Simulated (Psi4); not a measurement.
**B3LYP/6-31G(d) (spherical functions) run of CH3N (methanimine)**

Aim: the energy change on altering one bond length of CH3N (methanimine) at B3LYP/6-31G* (spherical functions), from 2 runs. 

The results are computed with Psi4 1.11.

2 further runs of the same task are left out: 2 set aside as unsound or not needed.

**Measured values to compare with.**

From NIST CCCBDB, for the gas: dipole moment 2 D.

How close the calculation comes is told below.

### Step 1. Starting point

The species is CH3N (5 atoms), meant as a singlet with charge 0. SMILES: `C=N`. The shape is that of a PBE0-D4/def2-TZVP optimisation.

Bond lengths: C1–N2 1.261 Å, C1–H3 1.096 Å, C1–H4 1.092 Å, N2–H5 1.021 Å. Angles: C1–N2–H5 111.0°, N2–C1–H3 124.9°, N2–C1–H4 118.8°, H3–C1–H4 116.3°.

### Step 2. Energy and gradient at B3LYP/6-31G(d) (spherical functions)

ch3n.xyz

```xyz
5
CH3N
C     -0.037200    -0.386500     0.038000
N      0.623200     0.654300    -0.225900
H     -1.090200    -0.400600     0.342700
H      0.457500    -1.356900    -0.036200
H      0.046700     1.489800    -0.118600
```

ch3n.py

```python
import psi4

psi4.set_memory('1600 MB')
psi4.set_num_threads(1)
psi4.core.set_output_file('output.dat', False)

with open('ch3n.xyz') as f:
    atoms = ''.join(f.readlines()[2:])
molecule = psi4.geometry('0 1\n' + atoms + 'symmetry c1')

options = {'basis': '6-31G*', 'puream': True, 'e_convergence': 1e-09, 'd_convergence': 1e-08, 'scf_type': 'pk', 'dft_radial_points': 99, 'dft_spherical_points': 590}
psi4.set_options(options)

e_tot, wfn = psi4.gradient('b3lyp', return_wfn=True)
print('gradient / Eh bohr^-1')
print(e_tot.np.round(6))
print(f'energy = {wfn.energy():.10f} Eh')
for k, v in sorted(psi4.core.scalar_variables().items()):
    print(f'{k:45s} {v:18.10f}')
```

Started as:

```console
$ python ch3n.py
```

output.dat:

```text
[...]
  Running in c1 symmetry.
[...]
  Nuclear repulsion =   33.051917185351492
[...]
  Multiplicity = 1
[...]
  Nalpha       = 8
  Nbeta        = 8
[...]
    Number of basis functions: 34
[...]
   @RKS iter   1:   -94.45489129689663   -2.70581e-01   1.71205e-02 ADIIS/DIIS
[...]
   @RKS iter  10:   -94.62471609133136   -1.03739e-12   4.88848e-09 DIIS
[...]
    Orbital Energies [Eh]
    ---------------------
    Doubly Occupied:
       1A    -14.325422     2A    -10.226062     3A     -0.906008
       4A     -0.621170     5A     -0.502851     6A     -0.428650
       7A     -0.331134     8A     -0.265298
[...]
  @RKS Final Energy:   -94.62471609133136
   => Energetics <=
    Nuclear Repulsion Energy =             33.0519171853514919
    One-Electron Energy =                -192.3285703394643065
    Two-Electron Energy =                  75.5129493433022105
    DFT Exchange-Correlation Energy =     -10.8610122805207698
    Empirical Dispersion Energy =           0.0000000000000000
    VV10 Nonlocal Energy =                  0.0000000000000000
    Total Energy =                        -94.6247160913313650
[...]
 Multipole Moments:
 ------------------------------------------------------------------------------------
     Multipole            Electronic (a.u.)      Nuclear  (a.u.)        Total (a.u.)
 ------------------------------------------------------------------------------------
 L = 1.  Multiply by 2.5417464519 to convert [e a0] to [Debye]
 Dipole X            :          0.5725195           -1.2954626           -0.7229431
 Dipole Y            :          0.5464750           -0.6646495           -0.1181746
 Dipole Z            :         -0.2036820            0.4205186            0.2168366
 Magnitude           :                                                    0.7639569
[...]
  -Total Gradient:
     Atom            X                  Y                   Z
    ------   -----------------  -----------------  -----------------
       1        0.006724811037     0.007843754202    -0.002494726106
       2       -0.011042241436    -0.007968641789     0.003748764710
       3        0.001928473522     0.001926626821    -0.000691063960
       4       -0.000085264976     0.001577346161    -0.000086789261
       5        0.002474049268    -0.003377981005    -0.000476213342
[...]
```

The script printed:

```text
gradient / Eh bohr^-1
[[ 6.7250e-03  7.8440e-03 -2.4950e-03]
 [-1.1042e-02 -7.9690e-03  3.7490e-03]
 [ 1.9280e-03  1.9270e-03 -6.9100e-04]
 [-8.5000e-05  1.5770e-03 -8.7000e-05]
 [ 2.4740e-03 -3.3780e-03 -4.7600e-04]]
energy = -94.6247160913 Eh
CURRENT ENERGY                                    -94.6247160913
CURRENT REFERENCE ENERGY                          -94.6247160913
DD SOLVATION ENERGY                                 0.0000000000
DFT FUNCTIONAL TOTAL ENERGY                       -94.6247160913
DFT TOTAL ENERGY                                  -94.6247160913
DFT VV10 ENERGY                                     0.0000000000
DFT XC ENERGY                                     -10.8610122805
GRID ELECTRONS ALPHA                                8.0000000285
GRID ELECTRONS BETA                                 8.0000000285
GRID ELECTRONS TOTAL                               16.0000000570
NUCLEAR REPULSION ENERGY                           33.0519171854
ONE-ELECTRON ENERGY                              -192.3285703395
PCM POLARIZATION ENERGY                             0.0000000000
PE ENERGY                                           0.0000000000
SCF ITERATION ENERGY                              -94.6247160913
SCF ITERATIONS                                     10.0000000000
SCF TOTAL ENERGY                                  -94.6247160913
TWO-ELECTRON ENERGY                                75.5129493433
XC GRID RADIAL POINTS                              99.0000000000
XC GRID SPHERICAL POINTS                          590.0000000000
XC GRID TOTAL POINTS                           278161.0000000000
```

Wall time 14 s (1 thread of Intel Xeon Platinum 8259CL at 2.50GHz (Skylake/Cascade Lake), shared host); peak memory 0.5 GiB.

### Step 3. The distorted shape at the same level

ch3n.json

```json
{
 "schema_name": "qcschema_input",
 "schema_version": 1,
 "molecule": {
  "schema_name": "qcschema_molecule",
  "schema_version": 2,
  "symbols": ["C", "N", "H", "H", "H"],
  "geometry": [-0.44465067, -1.32036298, 0.2214022, 1.17767732, 1.2364478, -0.42688913, -2.43453228, -1.34700812, 0.79720175, 0.49019685, -3.15415321, 0.08118452, 0.08825021, 2.81531398, -0.22412152],
  "molecular_charge": 0,
  "molecular_multiplicity": 1,
  "fix_symmetry": "c1",
  "fix_com": true,
  "fix_orientation": true
 },
 "driver": "gradient",
 "model": {
  "method": "b3lyp",
  "basis": "6-31G*"
 },
 "keywords": {
  "puream": true,
  "e_convergence": 1e-09,
  "d_convergence": 1e-08,
  "scf_type": "pk",
  "dft_radial_points": 99,
  "dft_spherical_points": 590
 }
}
```

Started as:

```console
$ psi4 --qcschema ch3n.json -n 1 --memory 1600MB
```

stdout:

```text
[...]
  Running in c1 symmetry.
[...]
  Nuclear repulsion =   28.164236032649178
[...]
  Multiplicity = 1
[...]
  Nalpha       = 8
  Nbeta        = 8
[...]
    Number of basis functions: 34
[...]
   @RKS iter   1:   -94.37527786484000   -6.18528e-01   1.64121e-02 ADIIS/DIIS
[...]
   @RKS iter  11:   -94.53188965500831   -3.97904e-13   9.08666e-09 DIIS
[...]
    Orbital Energies [Eh]
    ---------------------
    Doubly Occupied:
       1A    -14.360573     2A    -10.266056     3A     -0.808173
       4A     -0.655058     5A     -0.459201     6A     -0.415507
       7A     -0.281396     8A     -0.267994
[...]
  @RKS Final Energy:   -94.53188965500831
   => Energetics <=
    Nuclear Repulsion Energy =             28.1642360326491783
    One-Electron Energy =                -182.6613692291403765
    Two-Electron Energy =                  70.6659283753496936
    DFT Exchange-Correlation Energy =     -10.7006848338667968
    Empirical Dispersion Energy =           0.0000000000000000
    VV10 Nonlocal Energy =                  0.0000000000000000
    Total Energy =                        -94.5318896550083139
[...]
 Multipole Moments:
 ------------------------------------------------------------------------------------
     Multipole            Electronic (a.u.)      Nuclear  (a.u.)        Total (a.u.)
 ------------------------------------------------------------------------------------
 L = 1.  Multiply by 2.5417464519 to convert [e a0] to [Debye]
 Dipole X            :         -4.5314630            3.7197520           -0.8117110
 Dipole Y            :          0.6691212           -0.9528906           -0.2837694
 Dipole Z            :          1.2596692           -1.0055460            0.2541232
 Magnitude           :                                                    0.8966485
[...]
  -Total Gradient:
     Atom            X                  Y                   Z
    ------   -----------------  -----------------  -----------------
       1       -0.073011364203    -0.142610920261     0.031118294136
       2        0.065052122722     0.157415052841    -0.029867568037
       3       -0.004656859762    -0.007690798349     0.001886488063
       4       -0.007374159457    -0.010562620125     0.002871991130
       5        0.019990189482     0.003449236598    -0.006009181289
[...]
```

The result, in JSON:

```text
{
 "driver": "gradient",
 "model": {
  "method": "b3lyp",
  "basis": "6-31G*"
 },
 "success": true,
 "return_result": [-0.07301136420276585, -0.14261092026117106, 0.031118294135973272, 0.0650521227215774, 0.1574150528410655, -0.029867568036853143, -0.00465685976163302, -0.007690798349289078, 0.0018864880633907982, -0.007374159457462767, -0.010562620125114691, 0.002871991130476939, 0.0199901894823699, 0.003449236597671934, -0.006009181289352211],
 "properties": {
  "calcinfo_nbasis": 34,
  "calcinfo_nmo": 34,
  "calcinfo_nalpha": 8,
  "calcinfo_nbeta": 8,
  "calcinfo_natom": 5,
  "nuclear_repulsion_energy": 28.16423603264918,
  "return_energy": -94.53188965500831,
  "return_gradient": [-0.07301136420276585, -0.14261092026117106, 0.031118294135973272, 0.0650521227215774, 0.1574150528410655, -0.029867568036853143, -0.00465685976163302, -0.007690798349289078, 0.0018864880633907982, -0.007374159457462767, -0.010562620125114691, 0.002871991130476939, 0.0199901894823699, 0.003449236597671934, -0.006009181289352211],
  "scf_one_electron_energy": -182.66136922914038,
  "scf_two_electron_energy": 70.6659283753497,
  "scf_xc_energy": -10.700684833866797,
  "scf_dipole_moment": [-0.8117110317047098, -0.283769420215514, 0.25412320518533393],
  "scf_total_energy": -94.53188965500831,
  "scf_total_gradient": [-0.07301136420276585, -0.14261092026117106, 0.031118294135973272, 0.0650521227215774, 0.1574150528410655, -0.029867568036853143, -0.00465685976163302, -0.007690798349289078, 0.0018864880633907982, -0.007374159457462767, -0.010562620125114691, 0.002871991130476939, 0.0199901894823699, 0.003449236597671934, -0.006009181289352211],
  "scf_iterations": 11
 }
}
```

Run time: 14 s. Hardware: 1 thread of Intel Xeon Platinum 8259CL at 2.50GHz (Skylake/Cascade Lake), shared host; peak memory 0.5 GiB.

### Step 4. What came out

Level: B3LYP/6-31G* (spherical functions).

| quantity | value |
| --- | --- |
| first shape: total energy | -94.62472 Eh |
| first shape: dipole moment | 1.94 D |
| first shape: HOMO energy | -7.22 eV |
| first shape: LUMO energy | -0.18 eV |
| first shape: HOMO–LUMO gap | 7.04 eV |
| first shape: largest force on an atom | 0.726 eV/Å |
| distorted shape: total energy | -94.53189 Eh |
| distorted shape: dipole moment | 2.28 D |
| distorted shape: HOMO energy | -7.29 eV |
| distorted shape: LUMO energy | -2.25 eV |
| distorted shape: HOMO–LUMO gap | 5.04 eV |
| distorted shape: largest force on an atom | 8.892 eV/Å |
| energy change with the C1–N2 bond stretched from 1.261 to 1.639 Å | 2.526 eV |

In words: With the C1–N2 bond stretched from 1.261 to 1.639 Å the energy rises by 2.53 eV (244 kJ/mol). The first shape isn't relaxed at this level, so the change isn't measured from a minimum. The largest force (first shape) is 0.73 eV/Å: the shape isn't a stationary point for this species at this level. The measured dipole moment is 2.00 D (NIST CCCBDB); the computed value is 0.06 D (2.9 %) too low.
